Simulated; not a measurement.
**SiHO (doublet): PBE, r2SCAN, PBE0, B3LYP, BHLYP over vertical spin and charge gaps and displaced geometries, cc-pVDZ**

How well do these functionals follow the top wave-function level for SiHO (doublet) over vertical spin and charge gaps and displaced geometries?

Computed with an electronic-structure code, Gaussian basis. Level: cc-pVDZ, all electrons in the functionals.

Plan: PBE, r2SCAN, PBE0, B3LYP, BHLYP, at charge 0, doublet; charge 0, quartet; charge 1, singlet; charge 1, triplet; displaced geometry v1; displaced geometry v2 (not every functional at every point).

30 further runs of the same task are left out: 9 for a known fault of the program, 6 that didn't finish, 15 set aside as unsound or not needed.

### 1 The system

The geometry is a PBE0/def2-TZVP stationary point (not a proven minimum).

3 atoms, charge 0, spin multiplicity 2.

Atoms are counted from 1 here; the program's logs count them from 0.

Bond lengths: Si1–O2 1.523 Å, Si1–H3 1.528 Å. Angles: O2–Si1–H3 118.9°.

Coordinates:

```xyz
3
charge 0, multiplicity 2
Si    0.00000   -0.10159    0.51477
O     0.00000    0.10767   -0.99377
H     0.00000    1.12165    1.43081
```

No dispersion term is added. B3LYP takes the VWN-RPA correlation.

The geometry shown and the zero of energy belong to the point charge 0, doublet. The yardstick, RCCSDT(Q), and other wave-function levels (R restricted, U unrestricted, valence and pair active spaces) come from earlier runs.

### 2 PBE, charge 0, doublet

The input, in.yaml:

```yaml
crystal:
  periodic: [false, false, false]
  atoms:
    - {symbol: Si, position_ang: [0.000000, -0.101589, 0.514766]}
    - {symbol: O, position_ang: [0.000000, 0.107669, -0.993765]}
    - {symbol: H, position_ang: [0.000000, 1.121646, 1.430812]}
basis:
  gaussian: {orbitals: cc-pVDZ}
magnetization: {spin_polarized: true, initial_magnetization: 1}
hamiltonian: {xc: {name: PBE}}
output: {orbitals: {seedname: orbitals}}
```

Run with:

```console
> dft run in.yaml --threads 1 --pin off --events-out ev --progress --plain --max-ram 2393MiB
```

Standard output (excerpt; [...] marks lines left out):

```text
Functional definition: PBE
  name "PBE"
  cite "Perdew, Burke & Ernzerhof, Phys. Rev. Lett. 77, 3865 (1996) doi:10.1103/PhysRevLett.77.3865"
  parent pbe
[...]
431 factors; their error is unknown
[...]
mean field -9933.06598674 eV, -365.0334421388 hartree, gradient 2.7e-6 eV, S^2 0.753520; 0 other end points of the search recorded, 0 dependent functions left out
reference -9933.06601131 eV, -365.0334430418 hartree; 12, 11 occupied and 25, 26 virtual orbitals, 431 factors
Total energy: -9933.06601131 eV, -365.0334430418 hartree
```

It took 0.54 s on 1 thread of Intel Xeon 6975P-C, shared host.

From the report: ⟨S²⟩ of the determinant 0.754 (pure doublet: 0.75).

### 3 PBE, charge 0, quartet

Changes to in.yaml since step 2:

```diff
@@ -8,3 +8,3 @@
   gaussian: {orbitals: cc-pVDZ}
-magnetization: {spin_polarized: true, initial_magnetization: 1}
+magnetization: {spin_polarized: true, initial_magnetization: 3}
 hamiltonian: {xc: {name: PBE}}
```

The command is unchanged.

Standard output (excerpt; [...] marks lines left out):

```text
Functional definition: PBE
  name "PBE"
  cite "Perdew, Burke & Ernzerhof, Phys. Rev. Lett. 77, 3865 (1996) doi:10.1103/PhysRevLett.77.3865"
  parent pbe
[...]
431 factors; their error is unknown
[...]
mean field -9928.63941102 eV, -364.8707684817 hartree, gradient 9.8e-6 eV, S^2 3.752655; 7 other end points of the search recorded, 0 dependent functions left out
reference -9928.63943713 eV, -364.8707694410 hartree; 13, 10 occupied and 24, 27 virtual orbitals, 431 factors
Total energy: -9928.63943713 eV, -364.8707694410 hartree
```

It took 1.7 s on 1 thread of Intel Xeon 6975P-C, shared host.

From the report: ⟨S²⟩ of the determinant 3.753 (pure quartet: 3.75).

From charge 0, doublet: +4.427 eV.

### 4 PBE, charge 1, singlet

Changes to in.yaml since step 3:

```diff
@@ -8,3 +8,4 @@
   gaussian: {orbitals: cc-pVDZ}
-magnetization: {spin_polarized: true, initial_magnetization: 3}
+total_charge: 1
+magnetization: {spin_polarized: true, initial_magnetization: 0}
 hamiltonian: {xc: {name: PBE}}
```

Launched as before.

Standard output (excerpt; [...] marks lines left out):

```text
Functional definition: PBE
  name "PBE"
  cite "Perdew, Burke & Ernzerhof, Phys. Rev. Lett. 77, 3865 (1996) doi:10.1103/PhysRevLett.77.3865"
  parent pbe
[...]
431 factors; their error is unknown
[...]
mean field -9923.58567788 eV, -364.6850472143 hartree, gradient 3.8e-5 eV, S^2 0.000000; 1 other end points of the search recorded, 0 dependent functions left out
reference -9923.58570308 eV, -364.6850481401 hartree; 11, 11 occupied and 26, 26 virtual orbitals, 431 factors
Total energy: -9923.58570308 eV, -364.6850481401 hartree
```

Wall time 0.42 s (1 thread of Intel Xeon 6975P-C, shared host).

From the report: ⟨S²⟩ of the determinant 0.000 (pure singlet: 0.00).

From charge 0, doublet: +9.480 eV.

### 5 PBE, charge 1, triplet

Changes to in.yaml since step 4:

```diff
@@ -9,3 +9,3 @@
 total_charge: 1
-magnetization: {spin_polarized: true, initial_magnetization: 0}
+magnetization: {spin_polarized: true, initial_magnetization: 2}
 hamiltonian: {xc: {name: PBE}}
```

Same command.

Standard output (excerpt; [...] marks lines left out):

```text
Functional definition: PBE
  name "PBE"
  cite "Perdew, Burke & Ernzerhof, Phys. Rev. Lett. 77, 3865 (1996) doi:10.1103/PhysRevLett.77.3865"
  parent pbe
[...]
431 factors; their error is unknown
[...]
mean field -9921.47946445 eV, -364.6076452984 hartree, gradient 2.0e-5 eV, S^2 2.004544; 7 other end points of the search recorded, 0 dependent functions left out
reference -9921.47948974 eV, -364.6076462275 hartree; 12, 10 occupied and 25, 27 virtual orbitals, 431 factors
Total energy: -9921.47948974 eV, -364.6076462275 hartree
```

Wall time 1.1 s (1 thread of Intel Xeon 6975P-C, shared host).

From the report: ⟨S²⟩ of the determinant 2.005 (pure triplet: 2.00).

From charge 0, doublet: +11.587 eV.

### 6 PBE, displaced geometry v1

The input, in.yaml:

```yaml
crystal:
  periodic: [false, false, false]
  atoms:
    - {symbol: Si, position_ang: [-0.000758, -0.096827, 0.519925]}
    - {symbol: O, position_ang: [-0.001591, 0.096289, -0.999759]}
    - {symbol: H, position_ang: [0.046373, 1.169576, 1.382205]}
basis:
  gaussian: {orbitals: cc-pVDZ}
magnetization: {spin_polarized: true, initial_magnetization: 1}
hamiltonian: {xc: {name: PBE}}
output: {orbitals: {seedname: orbitals}}
```

Launched as before.

Standard output (excerpt; [...] marks lines left out):

```text
Functional definition: PBE
  name "PBE"
  cite "Perdew, Burke & Ernzerhof, Phys. Rev. Lett. 77, 3865 (1996) doi:10.1103/PhysRevLett.77.3865"
  parent pbe
[...]
431 factors; their error is unknown
[...]
mean field -9933.09149259 eV, -365.0343794616 hartree, gradient 7.6e-6 eV, S^2 0.753594; 0 other end points of the search recorded, 0 dependent functions left out
reference -9933.09151724 eV, -365.0343803675 hartree; 12, 11 occupied and 25, 26 virtual orbitals, 431 factors
Total energy: -9933.09151724 eV, -365.0343803675 hartree
```

It took 0.36 s on 1 thread of Intel Xeon 6975P-C, shared host.

From the report: ⟨S²⟩ of the determinant 0.754 (pure doublet: 0.75).

From charge 0, doublet: -0.026 eV.

### 7 PBE, displaced geometry v2

The input, in.yaml:

```yaml
crystal:
  periodic: [false, false, false]
  atoms:
    - {symbol: Si, position_ang: [0.060472, -0.104023, 0.510576]}
    - {symbol: O, position_ang: [-0.104402, 0.113609, -0.986361]}
    - {symbol: H, position_ang: [-0.027782, 1.095162, 1.430036]}
basis:
  gaussian: {orbitals: cc-pVDZ}
magnetization: {spin_polarized: true, initial_magnetization: 1}
hamiltonian: {xc: {name: PBE}}
output: {orbitals: {seedname: orbitals}}
```

Same command.

Standard output (excerpt; [...] marks lines left out):

```text
Functional definition: PBE
  name "PBE"
  cite "Perdew, Burke & Ernzerhof, Phys. Rev. Lett. 77, 3865 (1996) doi:10.1103/PhysRevLett.77.3865"
  parent pbe
[...]
431 factors; their error is unknown
[...]
mean field -9933.05372007 eV, -365.0329913470 hartree, gradient 3.0e-6 eV, S^2 0.753432; 0 other end points of the search recorded, 0 dependent functions left out
reference -9933.05374464 eV, -365.0329922497 hartree; 12, 11 occupied and 25, 26 virtual orbitals, 431 factors
Total energy: -9933.05374464 eV, -365.0329922497 hartree
```

Run time: 0.39 s. Hardware: 1 thread of Intel Xeon 6975P-C, shared host.

From the report: ⟨S²⟩ of the determinant 0.753 (pure doublet: 0.75).

From charge 0, doublet: +0.012 eV.

### 8 r2SCAN, charge 0, doublet

The input, in.yaml:

```yaml
crystal:
  periodic: [false, false, false]
  atoms:
    - {symbol: Si, position_ang: [0.000000, -0.101589, 0.514766]}
    - {symbol: O, position_ang: [0.000000, 0.107669, -0.993765]}
    - {symbol: H, position_ang: [0.000000, 1.121646, 1.430812]}
basis:
  gaussian: {orbitals: cc-pVDZ}
magnetization: {spin_polarized: true, initial_magnetization: 1}
hamiltonian: {xc: {name: r2SCAN}}
output: {forces: true}
```

The command is unchanged.

Standard output:

```text
Functional definition: r2SCAN
  name "r2SCAN"
  cite "Furness, Kaplan, Ning, Perdew & Sun, J. Phys. Chem. Lett. 11, 8208 (2020) doi:10.1021/acs.jpclett.0c02405"
  cite "Furness, Kaplan, Ning, Perdew & Sun, J. Phys. Chem. Lett. 11, 9248 (2020) doi:10.1021/acs.jpclett.0c03077"
  parent r2scan
  parameter k0 = 0.174
  parameter k1 = 0.065
  parameter a1 = 4.9479
  exchange = r2scan_x(k0 = k0, k1 = k1, a1 = a1)
  correlation = r2scan_c
431 factors; their error is unknown
mean field evaluation 1: about -9929.4067 eV, gradient 4.4e1 eV
mean field evaluation 2: about -9806.6386 eV, gradient 1.3e2 eV
mean field evaluation 4: about -9937.1349 eV, gradient 7.7e0 eV
mean field evaluation 8: about -9937.4593 eV, gradient 9.7e-2 eV
mean field evaluation 16: about -9937.4594 eV, gradient 7.8e-5 eV
mean field -9937.45941637 eV, -365.1948976996 hartree, gradient 2.0e-5 eV, S^2 0.757792; 0 other end points of the search recorded, 0 dependent functions left out
the calculation of the forces begins
reference -9937.45942455 eV, -365.1948980004 hartree; 12, 11 occupied and 25, 26 virtual orbitals, 431 factors
Total energy: -9937.45942455 eV, -365.1948980004 hartree
Atom 0 at     0.000000    -0.101589     0.514766 Å, force    -0.000000    -0.517686     1.939962 eV/Å
Atom 1 at     0.000000     0.107669    -0.993765 Å, force     0.000000     0.299427    -2.092030 eV/Å
Atom 2 at     0.000000     1.121646     1.430812 Å, force    -0.000000     0.218259     0.152068 eV/Å
Dipole moment:     0.000000    -0.033600     0.596302 e Å
```

It took 0.99 s on 1 thread of Intel Xeon 6975P-C, shared host.

From the report: ⟨S²⟩ of the determinant 0.758 (pure doublet: 0.75).

### 9 r2SCAN, charge 0, quartet

Changes to in.yaml since step 8:

```diff
@@ -8,3 +8,3 @@
   gaussian: {orbitals: cc-pVDZ}
-magnetization: {spin_polarized: true, initial_magnetization: 1}
+magnetization: {spin_polarized: true, initial_magnetization: 3}
 hamiltonian: {xc: {name: r2SCAN}}
```

Launched as before.

Standard output:

```text
Functional definition: r2SCAN
  name "r2SCAN"
  cite "Furness, Kaplan, Ning, Perdew & Sun, J. Phys. Chem. Lett. 11, 8208 (2020) doi:10.1021/acs.jpclett.0c02405"
  cite "Furness, Kaplan, Ning, Perdew & Sun, J. Phys. Chem. Lett. 11, 9248 (2020) doi:10.1021/acs.jpclett.0c03077"
  parent r2scan
  parameter k0 = 0.174
  parameter k1 = 0.065
  parameter a1 = 4.9479
  exchange = r2scan_x(k0 = k0, k1 = k1, a1 = a1)
  correlation = r2scan_c
431 factors; their error is unknown
mean field evaluation 1: about -9931.4315 eV, gradient 2.2e1 eV
mean field evaluation 2: about -9923.4173 eV, gradient 4.7e1 eV
mean field evaluation 4: about -9933.3468 eV, gradient 2.0e0 eV
mean field evaluation 8: about -9933.3654 eV, gradient 9.7e-2 eV
mean field evaluation 16: about -9933.3657 eV, gradient 1.5e-4 eV
mean field evaluation 32: about -9933.3309 eV, gradient 2.8e-6 eV
mean field -9933.36567823 eV, -365.0444555977 hartree, gradient 4.7e-6 eV, S^2 3.755514; 6 other end points of the search recorded, 0 dependent functions left out
the calculation of the forces begins
reference -9933.36568704 eV, -365.0444559215 hartree; 13, 10 occupied and 24, 27 virtual orbitals, 431 factors
Total energy: -9933.36568704 eV, -365.0444559215 hartree
Atom 0 at     0.000000    -0.101589     0.514766 Å, force    -0.000000    -1.855476     9.615785 eV/Å
Atom 1 at     0.000000     0.107669    -0.993765 Å, force     0.000000     1.745524    -9.102681 eV/Å
Atom 2 at     0.000000     1.121646     1.430812 Å, force     0.000000     0.109952    -0.513104 eV/Å
Dipole moment:     0.000000    -0.053732     0.132344 e Å
```

It took 3.6 s on 1 thread of Intel Xeon 6975P-C, shared host.

From the report: ⟨S²⟩ of the determinant 3.756 (pure quartet: 3.75).

From charge 0, doublet: +4.094 eV.

### 10 r2SCAN, charge 1, singlet

Changes to in.yaml since step 9:

```diff
@@ -8,3 +8,4 @@
   gaussian: {orbitals: cc-pVDZ}
-magnetization: {spin_polarized: true, initial_magnetization: 3}
+total_charge: 1
+magnetization: {spin_polarized: true, initial_magnetization: 0}
 hamiltonian: {xc: {name: r2SCAN}}
```

Same command.

Standard output (excerpt; [...] marks lines left out):

```text
Functional definition: r2SCAN
  name "r2SCAN"
  cite "Furness, Kaplan, Ning, Perdew & Sun, J. Phys. Chem. Lett. 11, 8208 (2020) doi:10.1021/acs.jpclett.0c02405"
  cite "Furness, Kaplan, Ning, Perdew & Sun, J. Phys. Chem. Lett. 11, 9248 (2020) doi:10.1021/acs.jpclett.0c03077"
  parent r2scan
[...]
431 factors; their error is unknown
[...]
reference -9927.72953194 eV, -364.8373310420 hartree; 11, 11 occupied and 26, 26 virtual orbitals, 431 factors
Total energy: -9927.72953194 eV, -364.8373310420 hartree
Atom 0 at     0.000000    -0.101589     0.514766 Å, force    -0.000000     1.368703     0.429154 eV/Å
Atom 1 at     0.000000     0.107669    -0.993765 Å, force     0.000000    -0.676425    -0.898646 eV/Å
Atom 2 at     0.000000     1.121646     1.430812 Å, force     0.000000    -0.692278     0.469492 eV/Å
Dipole moment:     0.000000    -0.094487     1.109297 e Å
```

Wall time 1.8 s (1 thread of Intel Xeon 6975P-C, shared host).

From the report: ⟨S²⟩ of the determinant 0.000 (pure singlet: 0.00).

From charge 0, doublet: +9.730 eV.

### 11 r2SCAN, charge 1, triplet

Changes to in.yaml since step 10:

```diff
@@ -9,4 +9,3 @@
 total_charge: 1
-magnetization: {spin_polarized: true, initial_magnetization: 0}
+magnetization: {spin_polarized: true, initial_magnetization: 2}
 hamiltonian: {xc: {name: r2SCAN}}
-output: {forces: true}
```

Same command.

Standard output (excerpt; [...] marks lines left out):

```text
Functional definition: r2SCAN
  name "r2SCAN"
  cite "Furness, Kaplan, Ning, Perdew & Sun, J. Phys. Chem. Lett. 11, 8208 (2020) doi:10.1021/acs.jpclett.0c02405"
  cite "Furness, Kaplan, Ning, Perdew & Sun, J. Phys. Chem. Lett. 11, 9248 (2020) doi:10.1021/acs.jpclett.0c03077"
  parent r2scan
[...]
431 factors; their error is unknown
[...]
mean field -9926.03118201 eV, -364.7749178334 hartree, gradient 8.7e-6 eV, S^2 2.009490; 3 other end points of the search recorded, 0 dependent functions left out
reference -9926.03119064 eV, -364.7749181504 hartree; 12, 10 occupied and 25, 27 virtual orbitals, 431 factors
Total energy: -9926.03119064 eV, -364.7749181504 hartree
```

It took 1.4 s on 1 thread of Intel Xeon 6975P-C, shared host.

From the report: ⟨S²⟩ of the determinant 2.009 (pure triplet: 2.00).

From charge 0, doublet: +11.428 eV.

### 12 r2SCAN, displaced geometry v1

The input, in.yaml:

```yaml
crystal:
  periodic: [false, false, false]
  atoms:
    - {symbol: Si, position_ang: [-0.000758, -0.096827, 0.519925]}
    - {symbol: O, position_ang: [-0.001591, 0.096289, -0.999759]}
    - {symbol: H, position_ang: [0.046373, 1.169576, 1.382205]}
basis:
  gaussian: {orbitals: cc-pVDZ}
magnetization: {spin_polarized: true, initial_magnetization: 1}
hamiltonian: {xc: {name: r2SCAN}}
output: {forces: true}
```

Launched as before.

Standard output:

```text
Functional definition: r2SCAN
  name "r2SCAN"
  cite "Furness, Kaplan, Ning, Perdew & Sun, J. Phys. Chem. Lett. 11, 8208 (2020) doi:10.1021/acs.jpclett.0c02405"
  cite "Furness, Kaplan, Ning, Perdew & Sun, J. Phys. Chem. Lett. 11, 9248 (2020) doi:10.1021/acs.jpclett.0c03077"
  parent r2scan
  parameter k0 = 0.174
  parameter k1 = 0.065
  parameter a1 = 4.9479
  exchange = r2scan_x(k0 = k0, k1 = k1, a1 = a1)
  correlation = r2scan_c
431 factors; their error is unknown
mean field evaluation 1: about -9929.3743 eV, gradient 4.4e1 eV
mean field evaluation 2: about -9805.6454 eV, gradient 1.3e2 eV
mean field evaluation 4: about -9937.1229 eV, gradient 8.0e0 eV
mean field evaluation 8: about -9937.4929 eV, gradient 1.1e-1 eV
mean field evaluation 16: about -9937.4762 eV, gradient 4.7e-4 eV
mean field -9937.47621353 eV, -365.1955149837 hartree, gradient 6.4e-5 eV, S^2 0.758090; 0 other end points of the search recorded, 0 dependent functions left out
the calculation of the forces begins
reference -9937.47622167 eV, -365.1955152831 hartree; 12, 11 occupied and 25, 26 virtual orbitals, 431 factors
Total energy: -9937.47622167 eV, -365.1955152831 hartree
Atom 0 at    -0.000758    -0.096827     0.519925 Å, force    -0.002923    -0.298185     1.479931 eV/Å
Atom 1 at    -0.001591     0.096289    -0.999759 Å, force    -0.002512     0.159618    -1.631535 eV/Å
Atom 2 at     0.046373     1.169576     1.382205 Å, force     0.005435     0.138567     0.151604 eV/Å
Dipole moment:     0.001921    -0.029012     0.597964 e Å
```

Run time: 1 s. Hardware: 1 thread of Intel Xeon 6975P-C, shared host.

From the report: ⟨S²⟩ of the determinant 0.758 (pure doublet: 0.75).

From charge 0, doublet: -0.017 eV.

(Part 1 of 3 ends here.)
